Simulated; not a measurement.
**BNH (doublet): one geometry, many settings at angle N2–B1–H3 = 88.4°**

What do other methods and options give for BNH (doublet) at this geometry, and how long do they take?

The runs use an electronic-structure code, Gaussian basis; the settings change from run to run.

12 further runs of the same task are left out: 1 for a mislabelled method, 9 that didn't finish, 2 set aside as unsound or not needed.

## 1. What is computed

The geometry derives from a PBE0/def2-TZVP stationary point (not a proven minimum). One angle is set to the value named; bond lengths are kept.

3 atoms, charge 0, spin multiplicity 2.

Atoms are counted from 1 here; the program's logs count them from 0.

Bond lengths: B1–N2 1.306 Å, B1–H3 1.174 Å. Angles: N2–B1–H3 88.4°.

## 2. BCCD on ROHF/6-31G

Contents of in.yaml:

```yaml
crystal:
  periodic: [false, false, false]
  atoms:
    - {symbol: B, position_ang: [-0.540514, 0.000000, 0.461745]}
    - {symbol: N, position_ang: [0.395529, 0.000000, -0.448517]}
    - {symbol: H, position_ang: [0.301061, 0.000000, 1.280142]}
basis:
  gaussian: {orbitals: 6-31G}
magnetization: {spin_polarized: false, initial_magnetization: 1}
correlation: {method: bccd, electrons: outside_noble_gas}
output: {forces: true}
```

Launch:

```sh
dft run in.yaml --threads 1 --pin off --events-out ev --progress --plain --max-ram 2393MiB
```

The log of the run, shortened:

```text
Functional definition: HF
  name "HF"
  cite "Fock, Z. Phys. 61, 126 (1930) doi:10.1007/BF01340294"
  parent pbe
[...]
290 factors; integrals over basis functions are off by at most 2.5e-4 eV
[...]
mean field -2163.72877677 eV, -79.5155659182 hartree, gradient 4.0e-6 eV, S^2 0.750000; 6 other end points of the search recorded, 0 dependent functions left out
[...]
determinant -2163.72877677 eV, -79.5155659182 hartree, with singles and doubles -2168.51338358 eV, -79.6913969753 hartree
determinant -2162.87519858 eV, -79.4841974984 hartree, with singles and doubles -2167.68673194 eV, -79.6610180879 hartree
2 core orbitals not correlated: weight in the atoms' cores, before any rotation towards them, 1.000 or more for the frozen orbitals, at most 0.000 for the correlated occupied ones
reference -2163.72877677 eV, -79.5155659182 hartree; 5, 4 occupied and 13, 14 virtual orbitals, 290 factors
second order -3.87594009 eV of doubles, -0.04964053 eV of singles
cycle   1  -4.75168309 eV  change    3.3e-2 eV  update   4.4e-2
[...]
cycle  19  -4.80074290 eV  change    5.5e-7 eV  update   6.8e-7
WARN: the results are in doubt because among natural orbitals full CI differs from the method by -0.176 eV
[...]
Total energy: -2168.52951967 eV, -79.6919899657 hartree
Atom 0 at    -0.540514     0.000000     0.461745 Å, force    -0.904683    -0.000000    -0.272279 eV/Å
Atom 1 at     0.395529     0.000000    -0.448517 Å, force     0.373776     0.000000    -1.427838 eV/Å
Atom 2 at     0.301061     0.000000     1.280142 Å, force     0.530907     0.000000     1.700116 eV/Å
Dipole moment:    -0.245537    -0.000000     0.250472 e Å
In doubt: among natural orbitals full CI differs from the method by -0.176 eV
```

Run time: 0.84 s. Hardware: 1 thread of Intel Xeon Platinum 8488C, shared host.

From the report: correlation -4.8007 eV; largest double amplitude 0.10. Mind the lines of doubt at the end of the log.

## 3. CCSD on ROHF/STO-3G

Changes to in.yaml since step 2:

```diff
@@ -7,5 +7,4 @@
 basis:
-  gaussian: {orbitals: 6-31G}
+  gaussian: {orbitals: STO-3G}
 magnetization: {spin_polarized: false, initial_magnetization: 1}
-correlation: {method: bccd, electrons: outside_noble_gas}
-output: {forces: true}
+correlation: {method: ccsd, electrons: all}
```

The command is unchanged.

The log of the run, shortened:

```text
Functional definition: HF
  name "HF"
  cite "Fock, Z. Phys. 61, 126 (1930) doi:10.1007/BF01340294"
  parent pbe
[...]
144 factors; integrals over basis functions are off by at most 4.5e-5 eV
[...]
mean field -2136.42697023 eV, -78.5122430337 hartree, gradient 2.6e-6 eV, S^2 0.750000; 5 other end points of the search recorded, 0 dependent functions left out
[...]
determinant -2136.42697023 eV, -78.5122430337 hartree, with singles and doubles -2140.05546098 eV, -78.6455876094 hartree
determinant -2135.09857295 eV, -78.4634253342 hartree, with singles and doubles -2138.97057892 eV, -78.6057189292 hartree
reference -2136.42697023 eV, -78.5122430337 hartree; 7, 6 occupied and 4, 5 virtual orbitals, 144 factors
second order -2.41629946 eV of doubles, -0.05024435 eV of singles
cycle   1  -3.64114790 eV  change   -1.3e-2 eV  update   1.7e-2
[...]
cycle  12  -3.76617557 eV  change   -6.6e-6 eV  update   1.1e-5
WARN: the results are in doubt because among natural orbitals full CI differs from the method by -0.165 eV
Total energy: -2140.19314580 eV, -78.6506474333 hartree
In doubt: among natural orbitals full CI differs from the method by -0.165 eV
```

Wall time 0.33 s (1 thread of Intel Xeon Platinum 8488C, shared host).

From the report: correlation -3.7662 eV; T1 0.107; largest double amplitude 0.15. The program marks this result as in doubt; its last lines say why.

## 4. CASSCF(5,4)/6-31G*

Changes to in.yaml since step 3:

```diff
@@ -7,4 +7,7 @@
 basis:
-  gaussian: {orbitals: STO-3G}
+  gaussian: {orbitals: "6-31G*"}
 magnetization: {spin_polarized: false, initial_magnetization: 1}
-correlation: {method: ccsd, electrons: all}
+hamiltonian: {pseudopotentials: {relativity: scalar}}
+correlation: {active_space: {window: {electrons: 5, orbitals: 4}, states: [{multiplicity: 2, weights: [0.5, 1, 0.5, 1]}], root: 1}}
+accuracy: high
+output: {forces: true}
```

Launched as before.

The log of the run, shortened:

```text
Functional definition: HF
  name "HF"
  cite "Fock, Z. Phys. 61, 126 (1930) doi:10.1007/BF01340294"
  parent pbe
[...]
620 factors; integrals over basis functions are off by at most 3.4e-9 eV
[...]
mean field -2165.62370980 eV, -79.5852034227 hartree, gradient 2.0e-8 eV, S^2 0.750000; 6 other end points of the search recorded, 0 dependent functions left out
reference -2165.62370980 eV, -79.5852034227 hartree; 7, 6 occupied and 25, 26 virtual orbitals, 620 factors
state -2166.20085298 eV, -79.6064130432 hartree
state -2166.06903242 eV, -79.6015687270 hartree
state -2164.53347500 eV, -79.5451380327 hartree
state -2163.01891459 eV, -79.4894789645 hartree
[...]
Total energy: -2166.06903242 eV, -79.6015687270 hartree
Relativity: scalar
Atom 0 at    -0.540514     0.000000     0.461745 Å, force     0.453611     0.000000    -0.555102 eV/Å
Atom 1 at     0.395529     0.000000    -0.448517 Å, force    -0.438425     0.000000    -0.852205 eV/Å
Atom 2 at     0.301061     0.000000     1.280142 Å, force    -0.015186    -0.000000     1.407307 eV/Å
Dipole moment:    -0.212030    -0.000000     0.205232 e Å
```

Run time: 0.66 s. Hardware: 1 thread of Intel Xeon Platinum 8488C, shared host.

From the report: 24 determinants; active occupations (of the averaged states) 1.81, 1.50, 1.23, 0.47.

## 5. MRCISD+Q(relaxed)(3,2)/6-31G

Contents of in.yaml:

```yaml
crystal:
  periodic: [false, false, false]
  atoms:
    - {symbol: B, position_ang: [-0.540514, 0.000000, 0.461745]}
    - {symbol: N, position_ang: [0.395529, 0.000000, -0.448517]}
    - {symbol: H, position_ang: [0.301061, 0.000000, 1.280142]}
basis:
  gaussian: {orbitals: 6-31G}
magnetization: {spin_polarized: false, initial_magnetization: 1}
hamiltonian: {pseudopotentials: {relativity: none}}
correlation: {method: fic_mrcisd_q_relaxed, electrons: outside_noble_gas, active_space: {window: {electrons: 3, orbitals: 2}, states: [{multiplicity: 2, weights: [1, 0.5]}], root: 1}}
scf: {lower_state_search: light}
```

Same command.

The log of the run:

```text
Functional definition: HF
  name "HF"
  cite "Fock, Z. Phys. 61, 126 (1930) doi:10.1007/BF01340294"
  parent pbe
  exchange = exact_x
  correlation = 0
464 factors; integrals over basis functions are off by at most 1.1e-7 eV
mean field evaluation 1: about -2160.3115 eV, gradient 2.8e1 eV
mean field evaluation 2: about -2160.3157 eV, gradient 2.8e1 eV
mean field evaluation 4: about -2163.2176 eV, gradient 2.7e0 eV
mean field evaluation 8: about -2163.5235 eV, gradient 1.3e0 eV
mean field evaluation 16: about -2159.4702 eV, gradient 2.6e1 eV
mean field evaluation 32: about -2163.7289 eV, gradient 1.9e-6 eV
mean field -2163.72888012 eV, -79.5155697161 hartree, gradient 4.1e-6 eV, S^2 0.750000; 6 other end points of the search recorded, 0 dependent functions left out
reference -2163.72888012 eV, -79.5155697161 hartree; 7, 6 occupied and 13, 14 virtual orbitals, 464 factors
state -2163.36676870 eV, -79.5022623671 hartree
state -2162.62929093 eV, -79.4751605590 hartree
contracted CI cycle   1: correlation 0.00000000 eV, 0.0000000000 hartree, residual 1.71e1 eV
contracted CI cycle   2: correlation -4.27761353 eV, -0.1571993979 hartree, residual 4.15e0 eV
contracted CI cycle   3: correlation -4.68231307 eV, -0.1720718316 hartree, residual 1.59e0 eV
contracted CI cycle   4: correlation -4.74792247 eV, -0.1744829325 hartree, residual 6.31e-1 eV
contracted CI cycle   5: correlation -4.76098407 eV, -0.1749629373 hartree, residual 3.02e-1 eV
contracted CI cycle   6: correlation -4.76406183 eV, -0.1750760431 hartree, residual 1.59e-1 eV
contracted CI cycle   7: correlation -4.76481072 eV, -0.1751035642 hartree, residual 7.97e-2 eV
contracted CI cycle   8: correlation -4.76501596 eV, -0.1751111069 hartree, residual 3.85e-2 eV
contracted CI cycle   9: correlation -4.76506088 eV, -0.1751127576 hartree, residual 1.69e-2 eV
contracted CI cycle  10: correlation -4.76506856 eV, -0.1751130398 hartree, residual 6.69e-3 eV
contracted CI cycle  11: correlation -4.76506963 eV, -0.1751130792 hartree, residual 2.32e-3 eV
contracted CI cycle  12: correlation -4.76506977 eV, -0.1751130842 hartree, residual 7.99e-4 eV
contracted CI cycle  13: correlation -4.76506979 eV, -0.1751130848 hartree, residual 2.99e-4 eV
state -2163.36676870 eV, -79.5022623671 hartree; corrected -2168.74242853 eV, -79.6998142219 hartree
contracted CI cycle   1: correlation 0.00000000 eV, 0.0000000000 hartree, residual 1.67e1 eV
contracted CI cycle   2: correlation -4.22429984 eV, -0.1552401557 hartree, residual 3.87e0 eV
contracted CI cycle   3: correlation -4.59331111 eV, -0.1688010699 hartree, residual 1.54e0 eV
contracted CI cycle   4: correlation -4.65984058 eV, -0.1712459826 hartree, residual 7.02e-1 eV
contracted CI cycle   5: correlation -4.67443230 eV, -0.1717822186 hartree, residual 2.89e-1 eV
contracted CI cycle   6: correlation -4.67689615 eV, -0.1718727636 hartree, residual 1.14e-1 eV
contracted CI cycle   7: correlation -4.67725644 eV, -0.1718860038 hartree, residual 4.81e-2 eV
contracted CI cycle   8: correlation -4.67730894 eV, -0.1718879331 hartree, residual 1.77e-2 eV
contracted CI cycle   9: correlation -4.67731723 eV, -0.1718882380 hartree, residual 6.58e-3 eV
contracted CI cycle  10: correlation -4.67731833 eV, -0.1718882781 hartree, residual 2.29e-3 eV
contracted CI cycle  11: correlation -4.67731847 eV, -0.1718882833 hartree, residual 8.87e-4 eV
state -2162.62929093 eV, -79.4751605590 hartree; corrected -2167.86189135 eV, -79.6674550776 hartree
Total energy: -2167.86189135 eV, -79.6674550776 hartree
```

It took 0.45 s on 1 thread of Intel Xeon Platinum 8488C, shared host.

From the report: 1 determinant; active occupations (of the averaged states) 1.67, 1.33.

## 6. CASCI(5,4)/6-31G

Contents of in.yaml:

```yaml
crystal:
  periodic: [false, false, false]
  atoms:
    - {symbol: B, position_ang: [-0.540514, 0.000000, 0.461745]}
    - {symbol: N, position_ang: [0.395529, 0.000000, -0.448517]}
    - {symbol: H, position_ang: [0.301061, 0.000000, 1.280142]}
basis:
  gaussian: {orbitals: 6-31G}
magnetization: {spin_polarized: false, initial_magnetization: 1}
correlation: {active_space: {window: {electrons: 5, orbitals: 4}, fixed_orbitals: true}}
output: {forces: true}
```

Same command.

The log of the run, shortened:

```text
Functional definition: HF
  name "HF"
  cite "Fock, Z. Phys. 61, 126 (1930) doi:10.1007/BF01340294"
  parent pbe
[...]
290 factors; integrals over basis functions are off by at most 2.5e-4 eV
[...]
mean field -2163.72877677 eV, -79.5155659182 hartree, gradient 4.0e-6 eV, S^2 0.750000; 6 other end points of the search recorded, 0 dependent functions left out
reference -2163.72877677 eV, -79.5155659182 hartree; 7, 6 occupied and 13, 14 virtual orbitals, 290 factors
state -2163.92408278 eV, -79.5227432819 hartree
[...]
Total energy: -2163.92408278 eV, -79.5227432819 hartree
Atom 0 at    -0.540514     0.000000     0.461745 Å, force    -0.495567     0.000000    -0.149179 eV/Å
Atom 1 at     0.395529     0.000000    -0.448517 Å, force     0.207860    -0.000000    -0.839371 eV/Å
Atom 2 at     0.301061     0.000000     1.280142 Å, force     0.287708    -0.000000     0.988550 eV/Å
Dipole moment:    -0.278442    -0.000000     0.295357 e Å
```

Run time: 0.24 s. Hardware: 1 thread of Intel Xeon Platinum 8488C, shared host.

From the report: 12 determinants; active occupations 1.99, 1.97, 1.00, 0.03.

## 7. All runs side by side

Where basis and cores are those of an earlier FCI/6-31G run (-2168.8811 eV), and the state is the same kind, the miss against it is given. † marks a result that the program doubts.

| level | correlated | functions | energy (eV) | from FCI (meV) | time |
| --- | --- | --- | --- | --- | --- |
| BCCD on ROHF/6-31G † | outside noble gas | 20 | -2168.5295 | 351.6 | 0.84 s |
| CCSD on ROHF/STO-3G † | all | 11 | -2140.1931 |  | 0.33 s |
| CASSCF(5,4)/6-31G* (excited root 1 of an average, relativity set) |  | 32 | -2166.0690 |  | 0.66 s |
| MRCISD+Q(relaxed)(3,2)/6-31G (excited root 1 of an average) | outside noble gas | 20 | -2167.8619 |  | 0.45 s |
| CASCI(5,4)/6-31G |  | 20 | -2163.9241 | 4957.0 | 0.24 s |

## 8. What came out

| quantity | value |
| --- | --- |
| runs | 5 |
| quickest | CASCI(5,4)/6-31G, 0.24 s |
| slowest | BCCD on ROHF/6-31G †, 0.84 s |

In words: Total energies in different bases, with other cores or another treatment of relativity can't be set against each other. BCCD on ROHF/6-31G † took 4 times as long as CASCI(5,4)/6-31G; the jobs differ in more than the method. Hartree-Fock, CASSCF and CASCI lack dynamic correlation by design.
